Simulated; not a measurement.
# Computed properties of Cr

Cr:
```xyz
2
Lattice="2.9481 0.0000 0.0000 0.0000 2.9481 0.0000 0.0000 0.0000 2.9481" Properties=species:S:1:pos:R:3 pbc="T T T"
Cr     0.0000     0.0000     0.0000
Cr     1.4740     1.4740     1.4740
```
The run started spin-polarised and ended antiferromagnetic, with opposite moments on the two Cr atoms.

Space group Im-3m (No. 229), bcc (W type); conventional cell a = b = c = 2.948 Å, α = β = γ = 90.00°.

Method: plane-wave PAW r²SCAN+D4. Structure relaxed to zero pressure with the same functional. Other levels are named where they apply.

Cell and energy:

| Item | Value |
|---|---|
| Volume per atom | 12.81 Å³ |
| Density | 6.74 g/cm³ |

Electronic structure:

| Quantity | Value |
|---|---|
| Electronic character | metallic (no gap) |
| Density of states at the Fermi level | 0.11 states/eV per atom (mean over ±0.08 eV) |

Magnetism:

| Quantity | Value |
|---|---|
| Magnetic order | antiferromagnetic |
| Net moment | 0.00 μB per atom |

Measured values beside these (the calculation is for a static lattice, so differences also hold thermal and zero-point effects unless the basis says static lattice):

```tsv
quantity	measured	r²SCAN+D4	basis and source
a (Å)	2.877	2.948	static lattice; 0 K; corrected for temperature and zero-point phonon effects; as given in H. Levämäki, M. P. J. Punkkinen, K. Kokko et al., Physical Review B (2014), arXiv:1402.3671
```

The r²SCAN+D4 relaxation kept the symmetry of its start, as lowered by the spin order. The final state is antiferromagnetic, chosen from 4 collinear starts compared on coarse meshes (ties went to the first, and starts can fall back to one state), not a proven ground state. Textbook magnetic order: a spin-density-wave antiferromagnet. Other orbital occupations within this spin state were not tried. For itinerant 3d metals, meta-GGAs of the SCAN family and hybrids are commonly reported to give too large moments. The pairwise dispersion correction was not fitted to metals. Point labels and valley counts follow the cell and symmetry of the run, lower than the named group.

Potentials: the earlier of the program's two PAW sets. The files were generated under PBE; for other functionals the program regenerates the frozen cores, and for LDA and PBEsol the local potential too.
